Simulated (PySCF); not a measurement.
# CH3N (methanimine): r2SCAN/cc-pVTZ

Aim: the energy change on altering one bond length of CH3N (methanimine) at r2SCAN/cc-pVTZ, from 2 runs. 

Program for the calculation: PySCF 2.14.0.

2 further runs of the same task are left out: 2 set aside as unsound or not needed.

**Measured values to compare with.**

From NIST CCCBDB, for the gas: dipole moment 2 D.

The results are compared with them further down.

**1. Starting point**

The species is CH3N (5 atoms), meant as a singlet with charge 0. As SMILES, `C=N`. The shape is that of a PBE0-D4/def2-TZVP optimisation.

Bond lengths: C1–N2 1.261 Å, C1–H3 1.096 Å, C1–H4 1.092 Å, N2–H5 1.021 Å. Angles: C1–N2–H5 111.0°, N2–C1–H3 124.9°, N2–C1–H4 118.8°, H3–C1–H4 116.3°.

**2. The energy at r2SCAN/cc-pVTZ**

input.py reads:

```python
from pyscf import gto, dft

mol = gto.M(
    atom=[
    ('C', (-0.037200, -0.386500, 0.038000)),
    ('N', (0.623200, 0.654300, -0.225900)),
    ('H', (-1.090200, -0.400600, 0.342700)),
    ('H', (0.457500, -1.356900, -0.036200)),
    ('H', (0.046700, 1.489800, -0.118600)),
],
    verbose=4,
    basis='cc-pvtz',
    spin=0,
    max_memory=1860,
)

mf = dft.RKS(mol, xc='r2scan')
mf.grids.level = 5
mf.conv_tol = 1e-10
mf.kernel()
if not mf.converged:
    mf = mf.newton().run(mf.mo_coeff, mf.mo_occ)

e_final = mf.e_tot
print('E(%s) = %.9f' % ('R2SCAN', e_final))
```

On the command line:

```sh
$ OMP_NUM_THREADS=1 python input.py
```

The program printed:

```text
PySCF version 2.14.0

[INPUT] num. atoms = 5
[INPUT] num. electrons = 16
[INPUT] charge = 0
[INPUT] spin (= nelec alpha-beta = 2S) = 0
[INPUT] symmetry False subgroup None
[INPUT] Mole.unit = angstrom
[INPUT] Symbol           X                Y                Z      unit          X                Y                Z       unit  Magmom
[INPUT]  1 C     -0.037200000000  -0.386500000000   0.038000000000 AA   -0.070297811834  -0.730379147144   0.071809592733 Bohr   0.0
[INPUT]  2 N      0.623200000000   0.654300000000  -0.225900000000 AA    1.177677320829   1.236447803303  -0.426889131539 Bohr   0.0
[INPUT]  3 H     -1.090200000000  -0.400600000000   0.342700000000 AA   -2.060179421001  -0.757024285501   0.647609142888 Bohr   0.0
[INPUT]  4 H      0.457500000000  -1.356900000000  -0.036200000000 AA    0.864549701989  -2.564169378422  -0.068408085709 Bohr   0.0
[INPUT]  5 H      0.046700000000   1.489800000000  -0.118600000000 AA    0.088250210017   2.815313980377  -0.224121518373 Bohr   0.0

nuclear repulsion = 33.0519172009663
number of shells = 36
number of NR pGTOs = 132
number of NR cGTOs = 102
basis = cc-pvtz
ecp = {}

******** <class 'pyscf.dft.rks.RKS'> ********
method = RKS
initial guess = minao
damping factor = 0
level_shift factor = 0
DIIS = <class 'pyscf.scf.diis.CDIIS'>
diis_start_cycle = 1
diis_space = 8
diis_damp = 0
SCF conv_tol = 1e-10
SCF conv_tol_grad = None
SCF max_cycles = 50
direct_scf = True
direct_scf_tol = 1e-13
XC library pyscf.dft.libxc version 7.0.0
    S. Lehtola, C. Steigemann, M. J.T. Oliveira, and M. A.L. Marques.,  SoftwareX 7, 1–5 (2018)
XC functionals = r2scan
    J. W. Furness, A. D. Kaplan, J. Ning, J. P. Perdew, and J. Sun.,  J. Phys. Chem. Lett. 11, 8208-8215 (2020)
    J. W. Furness, A. D. Kaplan, J. Ning, J. P. Perdew, and J. Sun.,  J. Phys. Chem. Lett. 11, 9248-9248 (2020)
    J. W. Furness, A. D. Kaplan, J. Ning, J. P. Perdew, and J. Sun.,  J. Phys. Chem. Lett. 11, 8208-8215 (2020)
    J. W. Furness, A. D. Kaplan, J. Ning, J. P. Perdew, and J. Sun.,  J. Phys. Chem. Lett. 11, 9248-9248 (2020)
radial grids:
    Treutler-Ahlrichs [JCP 102, 346 (1995); DOI:10.1063/1.469408] (M4) radial grids

becke partition: Becke, JCP 88, 2547 (1988); DOI:10.1063/1.454033
pruning grids: <function nwchem_prune>
grids dens level: 5
symmetrized grids: False
atomic radii adjust function: <function treutler_atomic_radii_adjust>
small_rho_cutoff = 0
Set gradient conv threshold to 1e-05
Initial guess from minao.
tot grids = 155712
init E= -94.6450272781112
  HOMO = -0.313946625576065  LUMO = -0.102851995737765  gap/eV = 5.74418
cycle= 1 E= -94.576069814026  delta_E= 0.069  |g|= 0.343  |ddm|= 1.39
  HOMO = -0.150503635503712  LUMO = 0.01076564078957  gap/eV = 4.38836
cycle= 2 E= -94.5012929361538  delta_E= 0.0748  |g|= 0.662  |ddm|= 0.76
  HOMO = -0.232534388924723  LUMO = -0.0360754366689235  gap/eV = 5.34592
cycle= 3 E= -94.6010695824334  delta_E= -0.0998  |g|= 0.126  |ddm|= 0.488
  HOMO = -0.237514486260256  LUMO = -0.0481796285003497  gap/eV = 5.15206
cycle= 4 E= -94.6049759136326  delta_E= -0.00391  |g|= 0.0203  |ddm|= 0.0733
  HOMO = -0.238244005941267  LUMO = -0.047194754046453  gap/eV = 5.19871
cycle= 5 E= -94.6050716126531  delta_E= -9.57e-05  |g|= 0.00258  |ddm|= 0.0117
  HOMO = -0.238373250272993  LUMO = -0.0473985791147236  gap/eV = 5.19669
cycle= 6 E= -94.6050730505365  delta_E= -1.44e-06  |g|= 0.000334  |ddm|= 0.00146
  HOMO = -0.238370809795882  LUMO = -0.0473924133080139  gap/eV = 5.19679
cycle= 7 E= -94.6050730784273  delta_E= -2.79e-08  |g|= 0.000107  |ddm|= 0.00039
  HOMO = -0.238383668425731  LUMO = -0.0474049739883906  gap/eV = 5.19679
cycle= 8 E= -94.6050730815297  delta_E= -3.1e-09  |g|= 6.38e-06  |ddm|= 9.32e-05
  HOMO = -0.238384056239259  LUMO = -0.0474044200647921  gap/eV = 5.19682
cycle= 9 E= -94.605073081539  delta_E= -9.31e-12  |g|= 1.15e-06  |ddm|= 8.09e-06
  HOMO = -0.238383882809551  LUMO = -0.0474044539053082  gap/eV = 5.19681
Extra cycle  E= -94.6050730815375  delta_E= 1.46e-12  |g|= 2.17e-06  |ddm|= 2.44e-06
converged SCF energy = -94.6050730815375
E(R2SCAN) = -94.605073082
```

It took 14 s on 1 thread of Intel Xeon Platinum 8488C (Sapphire Rapids), shared host; peak memory 0.55 GiB.

**3. The distorted shape at the same level**

job.py reads:

```python
from pyscf import gto, dft

mol = gto.Mole()
mol.atom = '''
C   -0.235299  -0.698706   0.117161
N    0.623200   0.654300  -0.225900
H   -1.288299  -0.712806   0.421861
H    0.259401  -1.669106   0.042961
H    0.046700   1.489800  -0.118600
'''
mol.max_memory = 1860
mol.charge = 0
mol.verbose = 3
mol.basis = 'cc-pvtz'
mol.build()

myscf = dft.RKS(mol, xc='r2scan')
myscf.grids.level = 5
myscf.conv_tol = 1e-10
myscf.kernel()
if not myscf.converged:
    myscf = myscf.newton().run(myscf.mo_coeff, myscf.mo_occ)

energy = myscf.e_tot
print(f'total energy: {energy:.8f} hartree')
```

On the command line:

```sh
$ OMP_NUM_THREADS=1 python job.py
```

The program printed:

```text
converged SCF energy = -94.5126859609753
total energy: -94.51268596 hartree
```

Wall time 15 s (1 thread of Intel Xeon Platinum 8488C (Sapphire Rapids), shared host); peak memory 0.55 GiB.

**4. Outcome**

At r2SCAN/cc-pVTZ:

| quantity | value |
| --- | --- |
| first shape: total energy | -94.60507 Eh |
| first shape: dipole moment | 1.91 D |
| first shape: HOMO energy | -6.49 eV |
| first shape: LUMO energy | -1.29 eV |
| first shape: HOMO–LUMO gap | 5.20 eV |
| distorted shape: total energy | -94.51269 Eh |
| distorted shape: dipole moment | 2.23 D |
| distorted shape: HOMO energy | -6.97 eV |
| distorted shape: LUMO energy | -3.35 eV |
| distorted shape: HOMO–LUMO gap | 3.62 eV |
| energy change with the C1–N2 bond stretched from 1.261 to 1.639 Å | 2.514 eV |

**Reading.** With the C1–N2 bond stretched from 1.261 to 1.639 Å the energy rises by 2.51 eV (243 kJ/mol). The first shape isn't relaxed at this level, so the change isn't measured from a minimum. Mulliken charges (first shape) run from -0.25 on N2 to +0.15 on H5. Experiment gives 2.00 D for the dipole moment (NIST CCCBDB), so the computed value is 0.09 D (5 %) too low. Mulliken charges (distorted shape) run from -0.31 on N2 to +0.16 on H5; they depend strongly on the basis.
